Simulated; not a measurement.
# AlBH (quartet): the correlation ladder at distance B1–H3 = 1.867 Å, 6-31G, part 2 of 2

Gaussian basis; 6-31G, core rule «outside noble gas», up to 6 orbitals frozen. The steps go on from the part before.

## 13. CASSCF and NEVPT2, 5 electrons in 5 orbitals

File in.yaml:

```yaml
crystal:
  periodic: [false, false, false]
  atoms:
    - {symbol: B, position_ang: [0.000000, 0.000000, 0.024600]}
    - {symbol: Al, position_ang: [0.000000, 0.000000, -1.916200]}
    - {symbol: H, position_ang: [0.000000, 0.000000, 1.891600]}
basis:
  gaussian: {orbitals: 6-31G}
magnetization: {spin_polarized: false, initial_magnetization: 3}
correlation: {method: sc_nevpt2, electrons: outside_noble_gas, active_space: {window: {electrons: 5, orbitals: 5}}}
```

Command:

```
dft run in.yaml --threads 1 --pin off --events-out ev --progress --plain --max-ram 2393MiB
```

The program printed, shortened:

```text
Functional definition: HF
  name "HF"
  cite "Fock, Z. Phys. 61, 126 (1930) doi:10.1007/BF01340294"
  parent pbe
[...]
296 factors; integrals over basis functions are off by at most 2.3e-4 eV
[...]
mean field -7263.69467033 eV, -266.9358556255 hartree, gradient 2.1e-6 eV, S^2 3.750000; 3 other end points of the search recorded, 0 dependent functions left out
reference -7263.69467033 eV, -266.9358556255 hartree; 11, 8 occupied and 13, 16 virtual orbitals, 296 factors
state -7264.68195065 eV, -266.9721375081 hartree
state -7264.68195065 eV, -266.9721375081 hartree; corrected -7266.06238805 eV, -267.0228676469 hartree
state -7263.97399096 eV, -266.9461204693 hartree
state -7263.97399096 eV, -266.9461204693 hartree; corrected -7265.77550407 eV, -267.0123248551 hartree
state -7264.68195065 eV, -266.9721375081 hartree; corrected -7266.06238805 eV, -267.0228676469 hartree
Total energy: -7266.06238805 eV, -267.0228676469 hartree
```

Wall time 0.63 s (1 thread of Arm Neoverse V1, shared host).

From the report: 11 determinants; active occupations 1.88, 1.00, 1.00, 1.00, 0.12.

## 14. CASSCF and MRCISD+Q, 7 electrons in 9 orbitals

in.yaml, as its differences from that of step 13:

```diff
@@ -9,2 +9,2 @@
 magnetization: {spin_polarized: false, initial_magnetization: 3}
-correlation: {method: sc_nevpt2, electrons: outside_noble_gas, active_space: {window: {electrons: 5, orbitals: 5}}}
+correlation: {method: fic_mrcisd_q, electrons: outside_noble_gas, active_space: {window: {electrons: 7, orbitals: 9}, shells: [{species: Al, l: s, shell: 3}, {species: Al, l: p, shell: 3}, {species: B, l: s, shell: 2}, {species: B, l: p, shell: 2}, {species: H, l: s, shell: 1}]}}
```

The command is unchanged.

The program printed, shortened:

```text
Functional definition: HF
  name "HF"
  cite "Fock, Z. Phys. 61, 126 (1930) doi:10.1007/BF01340294"
  parent pbe
[...]
496 factors; integrals over basis functions are off by at most 1.8e-7 eV
[...]
mean field -7263.69474697 eV, -266.9358584421 hartree, gradient 2.0e-6 eV, S^2 3.750000; 3 other end points of the search recorded, 0 dependent functions left out
reference -7263.69474697 eV, -266.9358584421 hartree; 11, 8 occupied and 13, 16 virtual orbitals, 496 factors
state -7266.21695541 eV, -267.0285478924 hartree
contracted CI cycle   1: correlation 0.00000000 eV, 0.0000000000 hartree, residual 4.24e0 eV
contracted CI cycle   2: correlation -0.48462178 eV, -0.0178095221 hartree, residual 9.27e-1 eV
contracted CI cycle   3: correlation -0.50478991 eV, -0.0185506872 hartree, residual 1.98e-1 eV
contracted CI cycle   4: correlation -0.50573480 eV, -0.0185854110 hartree, residual 4.54e-2 eV
contracted CI cycle   5: correlation -0.50578424 eV, -0.0185872281 hartree, residual 1.18e-2 eV
contracted CI cycle   6: correlation -0.50578744 eV, -0.0185873457 hartree, residual 3.11e-3 eV
contracted CI cycle   7: correlation -0.50578766 eV, -0.0185873537 hartree, residual 7.75e-4 eV
state -7266.21695541 eV, -267.0285478924 hartree; corrected -7266.73127563 eV, -267.0474488121 hartree
Total energy: -7266.73127563 eV, -267.0474488121 hartree
Checks for a lower state left out: starts, orbital_swaps
```

It took 3.5 s on 1 thread of Arm Neoverse V1, shared host; peak memory 0.31 GiB.

From the report: 1,184 determinants; active occupations 1.95, 1.87, 1.01, 0.97, 0.97, 0.12, 0.04, 0.04, 0.02.

## 15. CASSCF and NEVPT2, 7 electrons in 9 orbitals

File in.yaml:

```yaml
crystal:
  periodic: [false, false, false]
  atoms:
    - {symbol: B, position_ang: [0.000000, 0.000000, 0.024600]}
    - {symbol: Al, position_ang: [0.000000, 0.000000, -1.916200]}
    - {symbol: H, position_ang: [0.000000, 0.000000, 1.891600]}
basis:
  gaussian: {orbitals: 6-31G}
magnetization: {spin_polarized: false, initial_magnetization: 3}
correlation: {method: sc_nevpt2, electrons: outside_noble_gas, active_space: {window: {electrons: 7, orbitals: 9}, shells: [{species: Al, l: s, shell: 3}, {species: Al, l: p, shell: 3}, {species: B, l: s, shell: 2}, {species: B, l: p, shell: 2}, {species: H, l: s, shell: 1}]}}
```

Launched as before.

The program printed:

```text
Functional definition: HF
  name "HF"
  cite "Fock, Z. Phys. 61, 126 (1930) doi:10.1007/BF01340294"
  parent pbe
  exchange = exact_x
  correlation = 0
496 factors; integrals over basis functions are off by at most 1.8e-7 eV
mean field evaluation 1: about -7262.5755 eV, gradient 5.7e0 eV
mean field evaluation 2: about -7262.5789 eV, gradient 5.8e0 eV
mean field evaluation 4: about -7263.4575 eV, gradient 2.0e0 eV
mean field evaluation 8: about -7263.6894 eV, gradient 3.2e-1 eV
mean field evaluation 16: about -7263.6947 eV, gradient 2.0e-6 eV
mean field evaluation 32: about -7263.6927 eV, gradient 1.1e-1 eV
mean field -7263.69474697 eV, -266.9358584421 hartree, gradient 2.0e-6 eV, S^2 3.750000; 3 other end points of the search recorded, 0 dependent functions left out
reference -7263.69474697 eV, -266.9358584421 hartree; 11, 8 occupied and 13, 16 virtual orbitals, 496 factors
state -7266.21695541 eV, -267.0285478924 hartree
state -7266.21695541 eV, -267.0285478924 hartree; corrected -7266.58622528 eV, -267.0421183100 hartree
Total energy: -7266.58622528 eV, -267.0421183100 hartree
Checks for a lower state left out: starts, orbital_swaps
```

Wall time 2.3 s (1 thread of Arm Neoverse V1, shared host).

From the report: 1,184 determinants; active occupations 1.95, 1.87, 1.01, 0.97, 0.97, 0.12, 0.04, 0.04, 0.02.

## 16. Full CI

File in.yaml:

```yaml
crystal:
  periodic: [false, false, false]
  atoms:
    - {symbol: B, position_ang: [0.000000, 0.000000, 0.024600]}
    - {symbol: Al, position_ang: [0.000000, 0.000000, -1.916200]}
    - {symbol: H, position_ang: [0.000000, 0.000000, 1.891600]}
basis:
  gaussian: {orbitals: 6-31G}
magnetization: {spin_polarized: false, initial_magnetization: 3}
correlation: {method: fci, electrons: outside_noble_gas}
```

The command is unchanged.

The program printed, shortened:

```text
Functional definition: HF
  name "HF"
  cite "Fock, Z. Phys. 61, 126 (1930) doi:10.1007/BF01340294"
  parent pbe
[...]
496 factors; integrals over basis functions are off by at most 1.8e-7 eV
[...]
mean field -7263.69474697 eV, -266.9358584421 hartree, gradient 2.0e-6 eV, S^2 3.750000; 3 other end points of the search recorded, 0 dependent functions left out
[...]
6 core orbitals not correlated: weight in the atoms' cores, before any rotation towards them, 1.000 or more for the frozen orbitals, at most 0.000 for the correlated occupied ones
reference -7263.69474697 eV, -266.9358584421 hartree; 5, 2 occupied and 13, 16 virtual orbitals, 496 factors
state -7266.73881919 eV, -267.0477260329 hartree
Total energy: -7266.73881919 eV, -267.0477260329 hartree
```

It took 4.3 s on 1 thread of Arm Neoverse V1, shared host.

From the report: 331,072 determinants, symmetry A2.

## 17. Natural occupations

Natural occupations of the FCI state about the gap (report; correlated orbitals 1 to 10): 1.938, 1.864, 1.004, 0.968, 0.968, 0.120, 0.047, 0.047, 0.022, 0.006. The count of effectively unpaired electrons, Σ n²(2 − n)², is 3.14; a single determinant of this spin has 3.

## 18. All levels against the top one

The yardstick is full CI for this spin, exact in this basis with these frozen cores. Rows without a time come out of other runs: HF, MP2 and CCSD of CCSD(T), CCSDT of CCSDT(Q), CASSCF and MRCISD of the multireference runs.

Differences are taken before rounding.

```csv
method,energy from the lowest RHF (meV),from FCI (meV),time
RHF,0.0,+3044.1,
UHF,-184.7,+2859.5,
RMP2,-2056.2,+988.0,
UMP2,-1911.7,+1132.4,
CISD,-2749.4,+294.8,0.78 s
RCCSD,-2873.8,+170.3,
UCCSD,-2865.2,+178.9,
RCCSD(T),-2990.8,+53.3,0.84 s
UCCSD(T),-2979.1,+65.1,1.1 s
BCCD(T),-2989.3,+54.8,0.96 s
RCCSDT,-3030.3,+13.8,
UCCSDT,-3030.9,+13.3,
CISDTQ,-3036.8,+7.3,7 s
RCCSDT(Q),-3040.7,+3.4,3 s
UCCSDT(Q),-3041.7,+2.4,4 s
RCCSDTQ,-3043.0,+1.2,16 s
UCCSDTQ,-3043.2,+1.0,19 s
CASSCF pair,-987.3,+2056.9,
NEVPT2 pair,-2367.7,+676.4,0.63 s
CASSCF valence,-2522.3,+521.9,
NEVPT2 valence,-2891.6,+152.6,2.3 s
MRCISD valence,-3028.1,+16.1,
MRCISD+Q valence,-3036.6,+7.5,3.5 s
FCI,-3044.1,0,4.3 s
```

Among the levels timed on like hardware and quicker than the yardstick, those that no quicker one beats, quickest first: NEVPT2 pair (0.63 s, +676.4 meV); CISD (0.78 s, +294.8 meV); RCCSD(T) (0.84 s, +53.3 meV); RCCSDT(Q) (3 s, +3.4 meV); UCCSDT(Q) (4 s, +2.4 meV).

Not comparable, so not listed: CASSCF and MRCISD+Q, 5 electrons in 5 orbitals (they don't share determinant, frozen orbitals or solution with the rows shown, or repeat one).

## 19. Summary of results

What follows sums up all 2 parts.

| quantity | value |
| --- | --- |
| FCI below the RHF energy | -3.0441 eV |
| RMP2 from FCI | +988.0 meV |
| UMP2 from FCI | +1132.4 meV |
| RCCSD from FCI | +170.3 meV |
| RCCSD(T) from FCI | +53.3 meV |
| UCCSD(T) from FCI | +65.1 meV |
| RCCSDT(Q) from FCI | +3.4 meV |
| UCCSDT(Q) from FCI | +2.4 meV |
| NEVPT2 pair from FCI | +676.4 meV |
| NEVPT2 valence from FCI | +152.6 meV |
| MRCISD+Q valence from FCI | +7.5 meV |
| levels within 1 kcal/mol (43 meV) | RCCSDT, UCCSDT, CISDTQ, RCCSDT(Q), UCCSDT(Q), RCCSDTQ, UCCSDTQ, MRCISD valence, MRCISD+Q valence |
| T1 diagnostic | 0.040 |
| effectively unpaired electrons | 3.14 |

**Reading.** RCCSD(T) lands +53.3 meV from the yardstick (1.8 % of the correlation energy). The occupations are near whole numbers, but T1 = 0.040 shows that the orbitals relax strongly. Of the multireference levels listed MRCISD+Q valence comes nearest in total energy (+7.5 meV), which doesn't show that its space is the better one. These misses are within one basis, not against nature; the frozen cores of restricted and unrestricted runs differ, which can shift their rows.

For cost: UCCSDT(Q) gets within 2.4 meV in 4 s, where FCI took 4.3 s; the quickest level in the cost chart, NEVPT2 pair, takes 0.63 s and misses by 676.4 meV.
